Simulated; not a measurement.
**Na2 (singlet): one geometry, many settings**

Aim: run Na2 (singlet) at one geometry under a spread of methods and options, and see what each costs and gives.

Method: the settings change from run to run; program: unnamed code, Gaussian basis.

28 further runs of the same task are left out: 13 for a known fault of the program, 6 that didn't finish, 9 set aside as unsound or not needed.

### 1 The geometry

The geometry is an MP2(full)/6-31G* stationary point (not a proven minimum).

2 atoms, charge 0, spin multiplicity 1.

Atoms are counted from 1 here; the program's logs count them from 0.

Bond lengths: Na1–Na2 3.153 Å.

As a file:

```csv
atom,x (Å),y (Å),z (Å)
Na1,0.00000,0.00000,0.00000
Na2,0.00000,0.00000,3.15252
```

### 2 NEVPT2(4,3)/6-31G*

Contents of in.yaml:

```yaml
crystal:
  periodic: [false, false, false]
  atoms:
    - {symbol: Na, position_ang: [0.000000, 0.000000, 0.000000]}
    - {symbol: Na, position_ang: [0.000000, 0.000000, 3.152524]}
basis:
  gaussian: {orbitals: "6-31G*"}
correlation: {method: sc_nevpt2, electrons: all, active_space: {window: {electrons: 4, orbitals: 3}}}
scf: {lower_state_search: off}
```

Started as:

```sh
dft run in.yaml --threads 1 --pin off --events-out ev --progress --plain --max-ram 2393MiB
```

Output:

```text
Functional definition: HF
  name "HF"
  cite "Fock, Z. Phys. 61, 126 (1930) doi:10.1007/BF01340294"
  parent pbe
  exchange = exact_x
  correlation = 0
these checks for a lower state are left out or cut short: stability, starts, cluster_reference, orbital_swaps, neighbouring_geometries, increment
318 factors; integrals over basis functions are off by at most 1.1e-3 eV
mean field evaluation 1: about -8807.8026 eV, gradient 1.4e0 eV
mean field evaluation 2: about -8807.8036 eV, gradient 1.4e0 eV
mean field evaluation 4: about -8807.8275 eV, gradient 3.8e-2 eV
mean field evaluation 8: about -8807.8275 eV, gradient 1.8e-5 eV
mean field -8807.82747704 eV, -323.6816896212 hartree, gradient 6.9e-7 eV, S^2 0.000000; 0 other end points of the search recorded, 0 dependent functions left out
reference -8807.82747704 eV, -323.6816896212 hartree; 11, 11 occupied and 27, 27 virtual orbitals, 318 factors
state -8808.13065330 eV, -323.6928311435 hartree
state -8808.13065330 eV, -323.6928311435 hartree; corrected -8808.42987760 eV, -323.7038274334 hartree
WARN: 1 active orbitals are nearly empty or full. The corrections depend on them more than the energy does, and are more stable in an active space without them
Total energy: -8808.42987760 eV, -323.7038274334 hartree
Checks for a lower state left out: stability, starts, cluster_reference, orbital_swaps, neighbouring_geometries, increment
```

Run time: 0.27 s. Hardware: 1 thread of Arm Neoverse V1, shared host.

From the report: 5 determinants; active occupations 2.00, 1.86, 0.14. The report marks this result as in doubt.

### 3 CCSDT(Q)/B on RHF/def2-SVP

Contents of in.yaml:

```yaml
crystal:
  periodic: [false, false, false]
  atoms:
    - {symbol: Na, position_ang: [0.000000, 0.000000, 0.000000]}
    - {symbol: Na, position_ang: [0.000000, 0.000000, 3.152524]}
basis:
  gaussian: {orbitals: def2-SVP}
magnetization: {spin_polarized: false}
hamiltonian: {pseudopotentials: {relativity: scalar}}
correlation: {method: ccsdt_q_b, electrons: outside_noble_gas}
output: {forces: true}
```

Same command.

Output, cut to the lines that bear on the results:

```text
Functional definition: HF
  name "HF"
  cite "Fock, Z. Phys. 61, 126 (1930) doi:10.1007/BF01340294"
  parent pbe
[...]
415 factors; integrals over basis functions are off by at most 1.2e-7 eV
[...]
mean field -8815.68016071 eV, -323.9702704235 hartree, gradient 5.1e-7 eV, S^2 0.000000; 0 other end points of the search recorded, 0 dependent functions left out; unrestricted orbitals would lower it
[...]
10 core orbitals not correlated: weight in the atoms' cores, before any rotation towards them, 1.000 or more for the frozen orbitals, at most 0.000 for the correlated occupied ones
reference -8815.68016071 eV, -323.9702704235 hartree; 1, 1 occupied and 19, 19 virtual orbitals, 415 factors
second order -0.43659097 eV of doubles, -0.00000000 eV of singles
cycle   1  -0.56898069 eV  change   -1.3e-1 eV  update   6.9e-2
[...]
cycle  12  -0.68682812 eV  change   -5.0e-8 eV  update   1.1e-7
perturbative correction 0.00000000 eV, 0.0000000000 hartree
[...]
Total energy: -8816.36698884 eV, -323.9955108915 hartree
Relativity: scalar
Atom 0 at     0.000000     0.000000     0.000000 Å, force    -0.000000    -0.000000    -0.075483 eV/Å
Atom 1 at     0.000000     0.000000     3.152524 Å, force     0.000000    -0.000000     0.075483 eV/Å
Dipole moment:    -0.000000     0.000000    -0.000000 e Å
```

It took 0.54 s on 1 thread of Arm Neoverse V1, shared host.

From the report: correlation -0.6868 eV; T1 0.011; largest double amplitude 0.15.

### 4 BCCD on RHF/cc-pVTZ-DK

Contents of in.yaml:

```yaml
crystal:
  periodic: [false, false, false]
  atoms:
    - {symbol: Na, position_ang: [0.000000, 0.000000, 0.000000]}
    - {symbol: Na, position_ang: [0.000000, 0.000000, 3.152524]}
basis:
  gaussian: {orbitals: cc-pVTZ-DK}
magnetization: {spin_polarized: false}
correlation: {method: bccd, electrons: outside_noble_gas, diis_vectors: 12}
```

Same command.

Output, cut to the lines that bear on the results:

```text
Functional definition: HF
  name "HF"
  cite "Fock, Z. Phys. 61, 126 (1930) doi:10.1007/BF01340294"
  parent pbe
[...]
410 factors; integrals over basis functions are off by at most 7.6e-4 eV
[...]
mean field -8820.10151464 eV, -324.1327521835 hartree, gradient 1.8e-6 eV, S^2 0.000000; 0 other end points of the search recorded, 0 dependent functions left out; unrestricted orbitals would lower it
[...]
10 core orbitals not correlated: weight in the atoms' cores, before any rotation towards them, 1.000 or more for the frozen orbitals, at most 0.000 for the correlated occupied ones
reference -8820.10151464 eV, -324.1327521835 hartree; 1, 1 occupied and 57, 57 virtual orbitals, 410 factors
second order -0.51984824 eV of doubles, -0.00000000 eV of singles
cycle   1  -0.62117358 eV  change   -1.0e-1 eV  update   6.6e-2
[...]
cycle  11  -0.73941646 eV  change    2.4e-7 eV  update   1.3e-6
Total energy: -8820.84093110 eV, -324.1599252371 hartree
Relativity: scalar
```

Wall time 0.63 s (1 thread of Arm Neoverse V1, shared host).

From the report: correlation -0.7394 eV; largest double amplitude 0.11.

### 5 CCSD on UHF/def2-mTZVP

Contents of in.yaml:

```yaml
crystal:
  periodic: [false, false, false]
  atoms:
    - {symbol: Na, position_ang: [0.000000, 0.000000, 0.000000]}
    - {symbol: Na, position_ang: [0.000000, 0.000000, 3.152524]}
basis:
  gaussian: {orbitals: def2-mTZVP}
magnetization: {spin_polarized: true, initial_magnetization: 0}
correlation: {method: ccsd, electrons: outside_noble_gas}
output: {forces: true}
```

Same command.

Output, cut to the lines that bear on the results:

```text
Functional definition: HF
  name "HF"
  cite "Fock, Z. Phys. 61, 126 (1930) doi:10.1007/BF01340294"
  parent pbe
[...]
320 factors; integrals over basis functions are off by at most 3.5e-5 eV
[...]
mean field -8808.45564948 eV, -323.7047745327 hartree, gradient 2.5e-6 eV, S^2 0.440792; 13 other end points of the search recorded, 0 dependent functions left out
determinant -8808.45564948 eV, -323.7047745327 hartree, with singles and doubles -8808.97602101 eV, -323.7238978339 hartree
determinant -8807.26903631 eV, -323.6611673029 hartree, with singles and doubles -8807.89894628 eV, -323.6843160676 hartree
determinant -8806.19020355 eV, -323.6215209304 hartree, with singles and doubles -8807.29664821 eV, -323.6621820216 hartree
determinant -8806.16570999 eV, -323.6206208088 hartree, with singles and doubles -8807.10522477 eV, -323.6551473400 hartree
[...]
determinant -8808.45564948 eV, -323.7047745327 hartree, with singles and doubles -8808.99344017 eV, -323.7245379761 hartree
determinant -8808.38638037 eV, -323.7022289399 hartree, with singles and doubles -8808.99426118 eV, -323.7245681476 hartree
10 core orbitals not correlated: weight in the atoms' cores, before any rotation towards them, 1.000 or more for the frozen orbitals, at most 0.000 for the correlated occupied ones
reference -8808.38638037 eV, -323.7022289399 hartree; 1, 1 occupied and 17, 17 virtual orbitals, 320 factors
second order -0.35806492 eV of doubles, -0.00000000 eV of singles
cycle   1  -0.60788143 eV  change   -6.2e-7 eV  update   3.1e-6
[...]
cycle   4  -0.60788145 eV  change   -1.8e-7 eV  update   2.0e-7
[...]
Total energy: -8808.99426182 eV, -323.7245681712 hartree
Atom 0 at     0.000000     0.000000     0.000000 Å, force     0.000000     0.000000    -0.079869 eV/Å
Atom 1 at     0.000000     0.000000     3.152524 Å, force    -0.000000    -0.000000     0.079869 eV/Å
Dipole moment:     0.000000     0.000000     0.000000 e Å
```

Wall time 1.1 s (1 thread of Arm Neoverse V1, shared host).

From the report: ⟨S²⟩ of the determinant 0.000 (pure singlet: 0.00); correlation -0.6079 eV; T1 0.024; largest double amplitude 0.15.

### 6 All runs side by side

 † marks a result that the program doubts.

```csv
level,correlated,functions,energy (eV),time
"NEVPT2(4,3)/6-31G* †",all,38,-8808.4299,0.27 s
CCSDT(Q)/B on RHF/def2-SVP (relativity set),outside noble gas,30,-8816.3670,0.54 s
BCCD on RHF/cc-pVTZ-DK,outside noble gas,68,-8820.8409,0.63 s
CCSD on UHF/def2-mTZVP,outside noble gas,28,-8808.9943,1.1 s
```

### 7 What came out

| quantity | value |
| --- | --- |
| runs | 4 |
| quickest | NEVPT2(4,3)/6-31G* †, 0.27 s |
| slowest | CCSD on UHF/def2-mTZVP, 1.1 s |

**Reading.** Total energies in different bases, with other cores or another treatment of relativity can't be set against each other. CCSD on UHF/def2-mTZVP took 4 times as long as NEVPT2(4,3)/6-31G* †; the jobs differ in more than the method.
